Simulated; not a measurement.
Co (hcp (Mg type)): measured values beside static-lattice DFT from the program (plane waves, PAW), each functional on its own relaxed cell.

Basis and source of the measured values:
- V: static lattice; 0 K; as given in K. Lejaeghere, V. Van Speybroeck, G. Van Oost et al., Critical reviews in solid state and materials sciences (2013), arXiv:1204.2733
- B₀: static lattice; 0 K; zero-point energy and finite temperature contributions removed; as given in Vázquez-Parga, Fernández-Martínez, Viñes, J. Chem. Theory Comput. (2023), doi:10.1021/acs.jctc.3c00612
- C11, C12, C13, C33, C44: temperature not stated; as given in Gerd Steinle-Neumann, Lars Stixrude, Ronald E. Cohen, Physical review. B, Condensed matter (1999), arXiv:cond-mat/9904431

```tsv
quantity	measured	LDA	r²SCAN+D4
V (Å³/atom)	10.96	10.01	10.52
B₀ (GPa)	193	272	237
C11 (GPa)	306	448	–
C12 (GPa)	165	204	–
C13 (GPa)	102	142	–
C33 (GPa)	357	493	–
C44 (GPa)	75.0	118	–
```

Errors where the measurement is reduced to the static lattice: V: LDA -8.7 %, r²SCAN+D4 -4.0 %; B₀: LDA 40.9 %, r²SCAN+D4 22.6 %.

Where the basis is not the static lattice, differences also hold thermal and zero-point effects, which the calculations leave out.

Spin orders computed, not proven ground states: Co, hcp (Mg type) with LDA ferromagnetic; Co, hcp (Mg type) with r²SCAN+D4 ferromagnetic. All cells were relaxed under the symmetry of their starts (and spin orders); stability against distortions was not tested throughout.

Potentials: the later of the program's two PAW sets.

The program is a plane-wave DFT code.
